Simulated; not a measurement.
## Cr, first-principles data

Cr:
```yaml
crystal:
  lattice:
    - [-1.40708, 1.40708, 1.40708]
    - [1.40708, -1.40708, 1.40708]
    - [1.40708, 1.40708, -1.40708]
  atoms:
    - { symbol: Cr, position: [0.00000, 0.00000, 0.00000] }
```

Space group Im-3m (No. 229), bcc (W type); conventional cell a = 2.814 Å, b = 2.814 Å, c = 2.814 Å, α = 90.00°, β = 90.00°, γ = 90.00°.

Method: the unnamed program at the PBEsol level (PAW). Geometry: relaxed at this level of theory. Other levels are named where they apply.

### Cell and energy

| Item | Value |
|---|---|
| Volume per atom | 11.14 Å³ |
| Density | 7.75 g/cm³ |

### Electronic structure

| Item | Result |
|---|---|
| Electronic character | metallic (no gap) |
| Density of states at the Fermi level | 0.65 states/eV per atom (mean over ±0.08 eV) |

### Magnetism

| Item | Result |
|---|---|
| Magnetic order | non-magnetic (starting moments vanished) |

### Mechanics

| Item | Result |
|---|---|
| Bulk modulus (Birch–Murnaghan fit) | 282 GPa |
| Pressure derivative B′ | 4.2 |
| Elastic constants (relaxed ions, GPa) | C11 = 534, C12 = 156, C44 = 105 |
| Mechanical stability | stable (all eigenvalues of C positive) |
| Hill bulk and shear moduli | 282 and 133 GPa |
| Young's modulus | 346 GPa |
| Poisson's ratio | 0.30 |
| Debye temperature from the elastic constants | 617 K |

Measured values beside these (the calculation is for a static lattice, so differences also hold thermal and zero-point effects unless the basis says static lattice):

```tsv
quantity	measured	PBEsol	basis and source
a (Å)	2.877	2.814	static lattice; 0 K; corrected for temperature and zero-point phonon effects; as given in H. Levämäki, M. P. J. Punkkinen, K. Kokko et al., Physical Review B (2014), arXiv:1402.3671
B₀ (GPa)	194	282	static lattice; 0 K; corrected for temperature and zero-point phonon effects; sources disagree; as given in H. Levämäki, M. P. J. Punkkinen, K. Kokko et al., Physical Review B (2014), arXiv:1402.3671
C11 (GPa)	394	534	0 K or low temperature; 4 K; as given in Baptiste Bienvenu, Chu Chun Fu, Emmanuel Clouet, Acta Materialia (2020), arXiv:2105.09651
C12 (GPa)	88.0	156	0 K or low temperature; 4 K; as given in Baptiste Bienvenu, Chu Chun Fu, Emmanuel Clouet, Acta Materialia (2020), arXiv:2105.09651
C44 (GPa)	104	105	0 K or low temperature; 4 K; as given in Baptiste Bienvenu, Chu Chun Fu, Emmanuel Clouet, Acta Materialia (2020), arXiv:2105.09651
```

Symmetry was held in the PBEsol relaxation. The workflow began spin-polarised and lost its moments. Textbook magnetic order: a spin-density-wave antiferromagnet. As this level gives no gap, shear constants depend on the k-mesh and smearing (Fermi–Dirac, 0.1 eV here).

Potentials: the later of the program's two PAW sets.
